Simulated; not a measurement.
Question: P (black phosphorus, Cmce) is relaxed with PBE in a plane-wave PAW code. What lattice parameters of the conventional cell result?

Answer: a = 3.311 Å, b = 11.294 Å, c = 4.566 Å.

Question: Give the free coordinates with the occupied sites.

Answer: In one choice of origin and axes:

```csv
atom,site,symmetry,x,y,z
P,8f,m..,0.0000,0.4061,0.4134
```

Question: Is it a metal or does it have a gap at this level?

Answer: A gap of 0.14 eV, direct.

Measured, for comparison: gap (eV) 0.35 [temperature not stated; as given in arXiv:1807.05623] against 0.14. The calculation is for a static lattice.

The PBE relaxation kept the symmetry of its start. The volume lies 12 % above the measured one (temperature not stated; as given in S. Appalakondaiah, G. Vaitheeswaran, S. Lebègue et al., Physical Review B (2012), arXiv:1211.3512). A crystal of weakly bound layers computed without a dispersion correction: the cell and the soft elastic constants depend strongly on that.

Potentials: the later of the program's two PAW sets.
